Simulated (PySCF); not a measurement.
PySCF input (M06-L/def2-TZVPD):

```python
from pyscf import gto, scf, dft

mol = gto.M(
    atom='''
    C    -0.02722303    0.72895618   -0.47628978
    O     0.13852339   -0.00099985    0.85340177
    C    -0.01983785   -0.72728886   -0.47919468
    H     0.87973300    1.27782555   -0.68924446
    H    -0.96433607    1.26587880   -0.54528572
    H    -0.95145835   -1.27340898   -0.55035106
    H     0.89263413   -1.26607727   -0.69431901
    H    -0.68239453   -0.00622326    1.38489285
    ''',
    basis='def2-tzvpd',
    charge=1,
    spin=0,
    verbose=4,
)

mf = dft.RKS(mol, xc='m06l').density_fit(auxbasis='def2-universal-jkfit')
mf.grids.level = 4
mf.conv_tol = 1e-9
mf.max_cycle = 100
mf.max_memory = 1500
mf.kernel()
if not mf.converged:
    mf = mf.newton()
    mf.kernel(mf.make_rdm1())
mf.analyze()
```

Output:

```
PySCF version 2.14.0

[INPUT] verbose = 4
[INPUT] num. atoms = 8
[INPUT] num. electrons = 24
[INPUT] charge = 1
[INPUT] spin (= nelec alpha-beta = 2S) = 0
[INPUT] symmetry False subgroup None
[INPUT] Mole.unit = angstrom
[INPUT] Symbol           X                Y                Z      unit          X                Y                Z       unit  Magmom
[INPUT]  1 C     -0.027223030000   0.728956180000  -0.476289780000 AA   -0.051444070981   1.377527537009  -0.900057240129 Bohr   0.0
[INPUT]  2 O      0.138523390000  -0.000999850000   0.853401770000 AA    0.261771268946  -0.001889442666   1.612695619519 Bohr   0.0
[INPUT]  3 C     -0.019837850000  -0.727288860000  -0.479194680000 AA   -0.037488103400  -1.374376758847  -0.905546705549 Bohr   0.0
[INPUT]  4 H      0.879733000000   1.277825550000  -0.689244460000 AA    1.662454432742   2.414740324472  -1.302483262274 Bohr   0.0
[INPUT]  5 H     -0.964336070000   1.265878800000  -0.545285720000 AA   -1.822331064339   2.392164238893  -1.030440670436 Bohr   0.0
[INPUT]  6 H     -0.951458350000  -1.273408980000  -0.550351060000 AA   -1.797995700431  -2.406394216762  -1.040012775764 Bohr   0.0
[INPUT]  7 H      0.892634130000  -1.266077270000  -0.694319010000 AA    1.686834035139  -2.392539292837  -1.312072771979 Bohr   0.0
[INPUT]  8 H     -0.682394530000  -0.006223260000   1.384892850000 AA   -1.289538770601  -0.011760257002   2.617068198368 Bohr   0.0

nuclear repulsion = 81.1948046410138
number of shells = 65
number of NR pGTOs = 214
number of NR cGTOs = 159
basis = def2-tzvpd
ecp = {}

******** <class 'pyscf.df.df_jk.DFRKS'> ********
method = DFRKS
initial guess = minao
damping factor = 0
level_shift factor = 0
DIIS = <class 'pyscf.scf.diis.CDIIS'>
diis_start_cycle = 1
diis_space = 8
diis_damp = 0
SCF conv_tol = 1e-09
SCF conv_tol_grad = None
SCF max_cycles = 100
direct_scf = False
XC library pyscf.dft.libxc version 7.1.2
    S. Lehtola, C. Steigemann, M. J. T. Oliveira, and M. A. L. Marques,  SoftwareX 7, 1–5 (2018)
XC functionals = m06l
    Y. Zhao and D. G. Truhlar,  J. Chem. Phys. 125, 194101 (2006)
    Y. Zhao and D. G. Truhlar,  J. Chem. Phys. 125, 194101 (2006)
    Y. Zhao and D. G. Truhlar,  Theor. Chem. Acc. 120, 215 (2008)
radial grids:
    Treutler-Ahlrichs [JCP 102, 346 (1995); DOI:10.1063/1.469408] (M4) radial grids

becke partition: Becke, JCP 88, 2547 (1988); DOI:10.1063/1.454033
pruning grids: <function nwchem_prune>
grids dens level: 4
symmetrized grids: False
atomic radii adjust function: <function treutler_atomic_radii_adjust>
small_rho_cutoff = 0
Set gradient conv threshold to 3.16228e-05
Initial guess from minao.
tot grids = 164016
init E= -154.623114419778
  HOMO = -0.39733299779732  LUMO = -0.0622462621750408  gap/eV = 9.11817
cycle= 1 E= -154.113405024466  delta_E= 0.51  |g|= 0.342  |ddm|=  2.1
[...]
cycle= 10 E= -154.133098840627  delta_E= -5.7e-11  |g|= 3.77e-06  |ddm|= 8.84e-05
  HOMO = -0.584527715907645  LUMO = -0.252775990221089  gap/eV = 9.02742
Extra cycle  E= -154.133098840623  delta_E= 3.75e-12  |g|= 5.85e-06  |ddm|= 3.8e-05
converged SCF energy = -154.133098840623
**** SCF Summaries ****
Total Energy =                        -154.133098840623120
Nuclear Repulsion Energy =              81.194804641013832
One-electron Energy =                 -362.434669876231283
Two-electron Energy =                  127.106766394594331
Two-electron Coulomb Energy =          148.108881036413777
DFT Exchange-Correlation Energy =      -21.002114641819443
HOMO-LUMO gap [eV] =                     9.027424270458015
**** MO energy ****
MO #1   energy= -19.3337098067807  occ= 2
MO #2   energy= -10.3725742093869  occ= 2
MO #3   energy= -10.3723176803599  occ= 2
MO #4   energy= -1.35796839964817  occ= 2
MO #5   energy= -0.99131253981172  occ= 2
MO #6   energy= -0.852774525919482 occ= 2
MO #7   energy= -0.790998769617374 occ= 2
MO #8   energy= -0.724786776148882 occ= 2
MO #9   energy= -0.647223328170019 occ= 2
MO #10  energy= -0.632567360867306 occ= 2
MO #11  energy= -0.601522658991883 occ= 2
MO #12  energy= -0.584527715907645 occ= 2
MO #13  energy= -0.252775990221089 occ= 0
MO #14  energy= -0.224762916903956 occ= 0
MO #15  energy= -0.188074425546016 occ= 0
MO #16  energy= -0.151703522966108 occ= 0
MO #17  energy= -0.144393019461204 occ= 0
MO #18  energy= -0.115947495932499 occ= 0
MO #19  energy= -0.0894884597149606 occ= 0
MO #20  energy= -0.0692812373323074 occ= 0
MO #21  energy= -0.0635184145394264 occ= 0
MO #22  energy= -0.0630006109777055 occ= 0
MO #23  energy= -0.0418339308724924 occ= 0
MO #24  energy= -0.0371834992119191 occ= 0
MO #25  energy= -0.0347834299907011 occ= 0
MO #26  energy= -0.0121505184604733 occ= 0
MO #27  energy= 0.000698937217093472 occ= 0
MO #28  energy= 0.00666463170346078 occ= 0
MO #29  energy= 0.0153648893176998 occ= 0
MO #30  energy= 0.0411181681432926 occ= 0
MO #31  energy= 0.0496855657340458 occ= 0
MO #32  energy= 0.0647449542892774 occ= 0
MO #33  energy= 0.0665457910794618 occ= 0
MO #34  energy= 0.0890207744872659 occ= 0
MO #35  energy= 0.100021705654431  occ= 0
MO #36  energy= 0.115833326864754  occ= 0
MO #37  energy= 0.120765323591797  occ= 0
MO #38  energy= 0.133186478077744  occ= 0
MO #39  energy= 0.14721308795004   occ= 0
MO #40  energy= 0.155532407252396  occ= 0
MO #41  energy= 0.16782516622836   occ= 0
MO #42  energy= 0.177247992408498  occ= 0
MO #43  energy= 0.181774418262176  occ= 0
MO #44  energy= 0.195647149723299  occ= 0
MO #45  energy= 0.202289763191071  occ= 0
MO #46  energy= 0.210183721007314  occ= 0
MO #47  energy= 0.218016946577247  occ= 0
MO #48  energy= 0.218847008597053  occ= 0
MO #49  energy= 0.232092201225064  occ= 0
MO #50  energy= 0.254809227333462  occ= 0
MO #51  energy= 0.256903350400104  occ= 0
MO #52  energy= 0.267557392318227  occ= 0
MO #53  energy= 0.282172596611274  occ= 0
MO #54  energy= 0.294607692084575  occ= 0
MO #55  energy= 0.313199306743956  occ= 0
MO #56  energy= 0.331633246843351  occ= 0
MO #57  energy= 0.375916003161507  occ= 0
MO #58  energy= 0.406780647319275  occ= 0
MO #59  energy= 0.419038678299073  occ= 0
MO #60  energy= 0.455207120779492  occ= 0
MO #61  energy= 0.466132893894144  occ= 0
MO #62  energy= 0.482666864594116  occ= 0
MO #63  energy= 0.487866058672746  occ= 0
MO #64  energy= 0.488257368449924  occ= 0
MO #65  energy= 0.501292944013113  occ= 0
MO #66  energy= 0.508496404485339  occ= 0
MO #67  energy= 0.540958045026675  occ= 0
MO #68  energy= 0.551715166417222  occ= 0
MO #69  energy= 0.578183736995708  occ= 0
MO #70  energy= 0.625924801497861  occ= 0
MO #71  energy= 0.636888212312193  occ= 0
MO #72  energy= 0.68749350924411   occ= 0
MO #73  energy= 0.731713726286216  occ= 0
MO #74  energy= 0.810272804049     occ= 0
MO #75  energy= 0.810615323936535  occ= 0
MO #76  energy= 0.831147946149979  occ= 0
MO #77  energy= 0.854048204978493  occ= 0
MO #78  energy= 0.893159986527788  occ= 0
MO #79  energy= 0.938200954279071  occ= 0
MO #80  energy= 0.941255541806983  occ= 0
MO #81  energy= 0.956846774349409  occ= 0
MO #82  energy= 1.01503288209742   occ= 0
MO #83  energy= 1.13425167894505   occ= 0
MO #84  energy= 1.31248744228543   occ= 0
MO #85  energy= 1.41206652940711   occ= 0
MO #86  energy= 1.42516707660754   occ= 0
MO #87  energy= 1.43468689001659   occ= 0
MO #88  energy= 1.49435031912225   occ= 0
MO #89  energy= 1.54684169209698   occ= 0
MO #90  energy= 1.57042168470484   occ= 0
MO #91  energy= 1.57096827331779   occ= 0
MO #92  energy= 1.58926473094781   occ= 0
MO #93  energy= 1.60221307569588   occ= 0
MO #94  energy= 1.64493974644324   occ= 0
MO #95  energy= 1.72335014834919   occ= 0
MO #96  energy= 1.77817150759546   occ= 0
MO #97  energy= 1.78710451890069   occ= 0
MO #98  energy= 1.81073173545656   occ= 0
MO #99  energy= 1.82381173534138   occ= 0
MO #100 energy= 1.92231758458337   occ= 0
MO #101 energy= 2.05795185749193   occ= 0
MO #102 energy= 2.12106901175411   occ= 0
MO #103 energy= 2.12132343056181   occ= 0
MO #104 energy= 2.18818999812543   occ= 0
MO #105 energy= 2.23695914260003   occ= 0
MO #106 energy= 2.27218987936845   occ= 0
MO #107 energy= 2.2727496251803    occ= 0
```
